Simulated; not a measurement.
CuI (zinc blende): measured values beside static-lattice DFT from the program (plane waves, PAW), each functional on its own relaxed cell.

Basis and source of the measured values:
- a, V: temperature not stated; as given in arXiv:2305.18931
- B₀: temperature not stated; as given in Abhijith M. Gopakumar, M. K. Gupta, R. Mittal et al., Physical Chemistry Chemical Physics (2017), arXiv:1612.07068
- gap: temperature not stated; as given in arXiv:2211.14644
- ε∞: temperature not stated; square of the low-frequency refractive index; as given in Yuwei Li, Jifeng Sun, David J. Singh, Physical Review Materials (2018), arXiv:1803.04771
- ΔH_f: room temperature; 298 K; as given in Amanda Wang, Ryan Kingsbury, Matthew McDermott et al., Scientific Reports (2021), doi:10.1038/s41598-021-94550-5

```csv
quantity,measured,LDA
a (Å),6.053,5.861
V (Å³/atom),27.72,25.17
B₀ (GPa),36.6,56.7
gap (eV),3.12,1.23
ε∞,4.84,6.82
ΔH_f (eV/atom),-0.35,-0.11
```

Where the basis is not the static lattice, differences also hold thermal and zero-point effects, which the calculations leave out.

The cell was relaxed under the symmetry of its start. Rows with no word on spin ran without spin polarisation. Scalar-relativistic: spin–orbit coupling is off unless named, which matters more the heavier the elements.

Potentials: the earlier of the program's two PAW sets. The files were generated under PBE; for other functionals the program regenerates the frozen cores, and for LDA and PBEsol the local potential too.

The program is a plane-wave DFT code.

Formation energies count from the lowest solids of the elements computed at the same level, not from gases.
